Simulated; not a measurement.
# AlBH (quartet): the correlation ladder at distance B1–H3 = 1.306 Å, 6-31G, part 2 of 2

Gaussian basis; 6-31G, core rule «outside noble gas», up to 6 orbitals frozen.

## Step 13: CASSCF and NEVPT2, 5 electrons in 5 orbitals

in.yaml reads:

```yaml
crystal:
  periodic: [false, false, false]
  atoms:
    - {symbol: B, position_ang: [0.000000, 0.000000, 0.211600]}
    - {symbol: Al, position_ang: [0.000000, 0.000000, -1.729200]}
    - {symbol: H, position_ang: [0.000000, 0.000000, 1.517600]}
basis:
  gaussian: {orbitals: 6-31G}
magnetization: {spin_polarized: false, initial_magnetization: 3}
correlation: {method: sc_nevpt2, electrons: outside_noble_gas, active_space: {window: {electrons: 5, orbitals: 5}}}
```

The run is started by

```sh
dft run in.yaml --threads 1 --pin off --events-out ev --progress --plain --max-ram 2393MiB
```

Output, shortened:

```text
Functional definition: HF
  name "HF"
  cite "Fock, Z. Phys. 61, 126 (1930) doi:10.1007/BF01340294"
  parent pbe
[...]
296 factors; integrals over basis functions are off by at most 2.9e-4 eV
[...]
mean field -7266.05021320 eV, -267.0224202294 hartree, gradient 1.1e-6 eV, S^2 3.750000; 2 other end points of the search recorded, 0 dependent functions left out
reference -7266.05021320 eV, -267.0224202294 hartree; 11, 8 occupied and 13, 16 virtual orbitals, 296 factors
state -7266.52666151 eV, -267.0399293819 hartree
state -7266.52666151 eV, -267.0399293819 hartree; corrected -7267.87780553 eV, -267.0895830088 hartree
state -7266.33274652 eV, -267.0328031375 hartree
state -7266.33274652 eV, -267.0328031375 hartree; corrected -7267.88658971 eV, -267.0899058212 hartree
state -7266.33274652 eV, -267.0328031375 hartree; corrected -7267.88658971 eV, -267.0899058212 hartree
WARN: the results are in doubt because another end's mean lies 0.194 eV lower, and its corrected mean 0.009 eV higher
Total energy: -7267.88658971 eV, -267.0899058212 hartree
In doubt: another end's mean lies 0.194 eV lower, and its corrected mean 0.009 eV higher
```

Wall time 0.72 s (1 thread of Arm Neoverse V1, shared host).

From the report: 25 determinants; active occupations 1.98, 1.01, 1.00, 0.99, 0.02. The program marks this result as in doubt; its last lines say why.

## Step 14: CASSCF and MRCISD+Q, 7 electrons in 9 orbitals

in.yaml: that of step 13 with these lines changed.

```diff
@@ -9,2 +9,2 @@
 magnetization: {spin_polarized: false, initial_magnetization: 3}
-correlation: {method: sc_nevpt2, electrons: outside_noble_gas, active_space: {window: {electrons: 5, orbitals: 5}}}
+correlation: {method: fic_mrcisd_q, electrons: outside_noble_gas, active_space: {window: {electrons: 7, orbitals: 9}, shells: [{species: Al, l: s, shell: 3}, {species: Al, l: p, shell: 3}, {species: B, l: s, shell: 2}, {species: B, l: p, shell: 2}, {species: H, l: s, shell: 1}]}}
```

The command is unchanged.

Output, shortened:

```text
Functional definition: HF
  name "HF"
  cite "Fock, Z. Phys. 61, 126 (1930) doi:10.1007/BF01340294"
  parent pbe
[...]
491 factors; integrals over basis functions are off by at most 1.6e-7 eV
[...]
mean field -7266.05027591 eV, -267.0224225339 hartree, gradient 1.2e-6 eV, S^2 3.750000; 2 other end points of the search recorded, 0 dependent functions left out
reference -7266.05027591 eV, -267.0224225339 hartree; 11, 8 occupied and 13, 16 virtual orbitals, 491 factors
state -7267.98844400 eV, -267.0936488973 hartree
contracted CI cycle   1: correlation 0.00000000 eV, 0.0000000000 hartree, residual 4.60e0 eV
contracted CI cycle   2: correlation -0.52340256 eV, -0.0192346894 hartree, residual 1.04e0 eV
contracted CI cycle   3: correlation -0.54731159 eV, -0.0201133300 hartree, residual 2.23e-1 eV
contracted CI cycle   4: correlation -0.54843908 eV, -0.0201547645 hartree, residual 5.12e-2 eV
contracted CI cycle   5: correlation -0.54849624 eV, -0.0201568649 hartree, residual 1.24e-2 eV
contracted CI cycle   6: correlation -0.54849958 eV, -0.0201569878 hartree, residual 3.25e-3 eV
contracted CI cycle   7: correlation -0.54849981 eV, -0.0201569960 hartree, residual 8.96e-4 eV
state -7267.98844400 eV, -267.0936488973 hartree; corrected -7268.54621484 eV, -267.1141465978 hartree
Total energy: -7268.54621484 eV, -267.1141465978 hartree
Checks for a lower state left out: starts, orbital_swaps
```

Run time: 3.5 s. Hardware: 1 thread of Arm Neoverse V1, shared host; peak memory 0.31 GiB.

From the report: 1,184 determinants; active occupations 1.96, 1.95, 1.01, 0.98, 0.98, 0.04, 0.04, 0.03, 0.02.

## Step 15: CASSCF and NEVPT2, 7 electrons in 9 orbitals

in.yaml reads:

```yaml
crystal:
  periodic: [false, false, false]
  atoms:
    - {symbol: B, position_ang: [0.000000, 0.000000, 0.211600]}
    - {symbol: Al, position_ang: [0.000000, 0.000000, -1.729200]}
    - {symbol: H, position_ang: [0.000000, 0.000000, 1.517600]}
basis:
  gaussian: {orbitals: 6-31G}
magnetization: {spin_polarized: false, initial_magnetization: 3}
correlation: {method: sc_nevpt2, electrons: outside_noble_gas, active_space: {window: {electrons: 7, orbitals: 9}, shells: [{species: Al, l: s, shell: 3}, {species: Al, l: p, shell: 3}, {species: B, l: s, shell: 2}, {species: B, l: p, shell: 2}, {species: H, l: s, shell: 1}]}}
```

The command is unchanged.

Output:

```text
Functional definition: HF
  name "HF"
  cite "Fock, Z. Phys. 61, 126 (1930) doi:10.1007/BF01340294"
  parent pbe
  exchange = exact_x
  correlation = 0
491 factors; integrals over basis functions are off by at most 1.6e-7 eV
mean field evaluation 1: about -7265.0695 eV, gradient 7.3e0 eV
mean field evaluation 2: about -7265.0725 eV, gradient 7.3e0 eV
mean field evaluation 4: about -7265.9832 eV, gradient 1.2e0 eV
mean field evaluation 8: about -7266.0475 eV, gradient 3.3e-1 eV
mean field evaluation 16: about -7265.1389 eV, gradient 3.7e0 eV
mean field -7266.05027591 eV, -267.0224225339 hartree, gradient 1.2e-6 eV, S^2 3.750000; 2 other end points of the search recorded, 0 dependent functions left out
reference -7266.05027591 eV, -267.0224225339 hartree; 11, 8 occupied and 13, 16 virtual orbitals, 491 factors
state -7267.98844400 eV, -267.0936488973 hartree
state -7267.98844400 eV, -267.0936488973 hartree; corrected -7268.38399788 eV, -267.1081852346 hartree
Total energy: -7268.38399788 eV, -267.1081852346 hartree
Checks for a lower state left out: starts, orbital_swaps
```

It took 2.2 s on 1 thread of Arm Neoverse V1, shared host.

From the report: 1,184 determinants; active occupations 1.96, 1.95, 1.01, 0.98, 0.98, 0.04, 0.04, 0.03, 0.02.

## Step 16: Full CI

in.yaml reads:

```yaml
crystal:
  periodic: [false, false, false]
  atoms:
    - {symbol: B, position_ang: [0.000000, 0.000000, 0.211600]}
    - {symbol: Al, position_ang: [0.000000, 0.000000, -1.729200]}
    - {symbol: H, position_ang: [0.000000, 0.000000, 1.517600]}
basis:
  gaussian: {orbitals: 6-31G}
magnetization: {spin_polarized: false, initial_magnetization: 3}
correlation: {method: fci, electrons: outside_noble_gas}
```

Launched as before.

Output:

```text
Functional definition: HF
  name "HF"
  cite "Fock, Z. Phys. 61, 126 (1930) doi:10.1007/BF01340294"
  parent pbe
  exchange = exact_x
  correlation = 0
491 factors; integrals over basis functions are off by at most 1.6e-7 eV
mean field evaluation 1: about -7265.0695 eV, gradient 7.3e0 eV
mean field evaluation 2: about -7265.0725 eV, gradient 7.3e0 eV
mean field evaluation 4: about -7265.9832 eV, gradient 1.2e0 eV
mean field evaluation 8: about -7266.0475 eV, gradient 3.3e-1 eV
mean field evaluation 16: about -7265.1389 eV, gradient 3.7e0 eV
mean field -7266.05027591 eV, -267.0224225339 hartree, gradient 1.2e-6 eV, S^2 3.750000; 2 other end points of the search recorded, 0 dependent functions left out
mean field evaluation 32: about -7266.1051 eV, gradient 2.7e-1 eV
6 core orbitals not correlated: weight in the atoms' cores, before any rotation towards them, 1.000 or more for the frozen orbitals, at most 0.000 for the correlated occupied ones
reference -7266.05027591 eV, -267.0224225339 hartree; 5, 2 occupied and 13, 16 virtual orbitals, 491 factors
state -7268.55335528 eV, -267.1144090043 hartree
Total energy: -7268.55335528 eV, -267.1144090043 hartree
```

Wall time 3.7 s (1 thread of Arm Neoverse V1, shared host).

From the report: 331,072 determinants, symmetry A2.

## Step 17: How many determinants matter

Natural occupations of the FCI state about the gap (report; correlated orbitals 1 to 10): 1.956, 1.936, 1.002, 0.970, 0.970, 0.043, 0.043, 0.035, 0.021, 0.006. The count of effectively unpaired electrons, Σ n²(2 − n)², is 3.04; a single determinant of this spin has 3.

## Step 18: The ladder

The yardstick is full CI for this spin, exact in this basis with these frozen cores. Rows without a time come out of other runs: HF, MP2 and CCSD of CCSD(T), CCSDT of CCSDT(Q), CASSCF and MRCISD of the multireference runs. The times of RCCSD(T), UCCSD(T) include forces.

Differences are taken before rounding.

| method | energy from the lowest RHF (kcal/mol) | from FCI (kcal/mol) | time |
| --- | --- | --- | --- |
| RHF | 0.00 | +57.72 |  |
| UHF | -1.41 | +56.32 |  |
| RMP2 | -41.54 | +16.18 |  |
| UMP2 | -42.12 | +15.60 |  |
| CISD | -53.58 | +4.14 | 0.69 s |
| RCCSD | -55.22 | +2.50 |  |
| UCCSD | -55.29 | +2.44 |  |
| RCCSD(T) | -56.95 | +0.77 | 0.66 s |
| UCCSD(T) | -56.98 | +0.75 | 0.63 s |
| BCCD(T) | -56.92 | +0.80 | 0.57 s |
| RCCSDT | -57.51 | +0.22 |  |
| UCCSDT | -57.52 | +0.20 |  |
| CISDTQ | -57.64 | +0.08 | 5 s |
| RCCSDT(Q) | -57.67 | +0.05 | 2.2 s |
| UCCSDT(Q) | -57.68 | +0.04 | 2 s |
| RCCSDTQ | -57.71 | +0.01 | 12 s |
| UCCSDTQ | -57.72 | 0.00 | 12 s |
| CASSCF pair | -10.99 | +46.74 |  |
| MRCISD pair | -53.75 | +3.98 |  |
| MRCISD+Q pair | -57.21 | +0.51 | 1.3 s |
| CASSCF valence | -44.70 | +13.03 |  |
| NEVPT2 valence | -53.82 | +3.91 | 2.2 s |
| MRCISD valence | -57.35 | +0.38 |  |
| MRCISD+Q valence | -57.56 | +0.16 | 3.5 s |
| FCI | -57.72 | 0 | 3.7 s |

Among the levels timed on like hardware and quicker than the yardstick, those that no quicker one beats, quickest first: BCCD(T) (0.57 s, +0.80 kcal/mol); UCCSD(T) (0.63 s, +0.75 kcal/mol); MRCISD+Q pair (1.3 s, +0.51 kcal/mol); UCCSDT(Q) (2 s, +0.04 kcal/mol).

Not comparable, so not listed: CASSCF and NEVPT2, 5 electrons in 5 orbitals (they don't share determinant, frozen orbitals or solution with the rows shown, or repeat one).

## Step 19: Summary of results

What follows sums up all 2 parts.

| quantity | value |
| --- | --- |
| FCI below the RHF energy | -2.5031 eV |
| RMP2 from FCI | +16.18 kcal/mol |
| UMP2 from FCI | +15.60 kcal/mol |
| RCCSD from FCI | +2.50 kcal/mol |
| RCCSD(T) from FCI | +0.77 kcal/mol |
| UCCSD(T) from FCI | +0.75 kcal/mol |
| RCCSDT(Q) from FCI | +0.05 kcal/mol |
| UCCSDT(Q) from FCI | +0.04 kcal/mol |
| MRCISD+Q pair from FCI | +0.51 kcal/mol |
| NEVPT2 valence from FCI | +3.91 kcal/mol |
| MRCISD+Q valence from FCI | +0.16 kcal/mol |
| levels within 1 kcal/mol (43 meV) | RCCSD(T), UCCSD(T), BCCD(T), RCCSDT, UCCSDT, CISDTQ, RCCSDT(Q), UCCSDT(Q), RCCSDTQ, UCCSDTQ, MRCISD+Q pair, MRCISD valence, MRCISD+Q valence |
| T1 diagnostic | 0.035 |
| effectively unpaired electrons | 3.04 |

**Reading.** RCCSD(T) misses by +0.77 kcal/mol, 1.3 % of the correlation energy. One determinant dominates. Of the multireference levels listed MRCISD+Q valence comes nearest in total energy (+0.16 kcal/mol), which doesn't show that its space is the better one. These misses are within one basis, not against nature; the frozen cores of restricted and unrestricted runs differ, which can shift their rows.

For cost: UCCSDT(Q) gets within 0.04 kcal/mol in 2 s, where FCI took 3.7 s; the quickest level in the cost chart, BCCD(T), takes 0.57 s and misses by 0.80 kcal/mol.
